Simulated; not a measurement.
According to DFT-PBE with PAW potentials, Ga2O3 in the monoclinic phase (C2/m; Pearson symbol mS20) relaxes to a = 12.455 Å, b = 3.083 Å, c = 5.877 Å, β = 103.7°. Ga on 4i has 6 nearest neighbours from 1.97 Å (octahedral); Ga on 4i has 4 nearest neighbours from 1.86 Å (tetrahedral); O on 4i has 3 nearest neighbours from 1.86 Å (trigonal planar). Against the elements it lies at -1.81 eV/atom, with no fitted shifts.

The Kohn–Sham gap is 2.01 eV (smallest direct gap 2.04 eV). Gap from PBE with spin–orbit coupling: 2.01 eV. Electrons at the band edge weigh 0.22, 0.22, 0.23 mₑ (principal values). The hole mass is 3.4, 4.0, 4.7 mₑ (principal values).

The bulk modulus is 153 GPa.

Measured, for comparison: gap (eV) 4.85 [ARPES, indirect, as cited; room temperature; as given in Kelsey A. Mengle, Guangsha Shi, Dylan Bayerl et al., Applied Physics Letters (2016), arXiv:1902.02681] against 2.01 (2.01 with spin–orbit coupling). The calculation is for a static lattice.

Symmetry was held in the PBE relaxation. The references are the lowest solids computed at this level, not always the standard phases (solids in place of the gases). Scalar-relativistic: spin–orbit coupling is off unless named, which matters more the heavier the elements.

Potentials: the earlier of the program's two PAW sets.
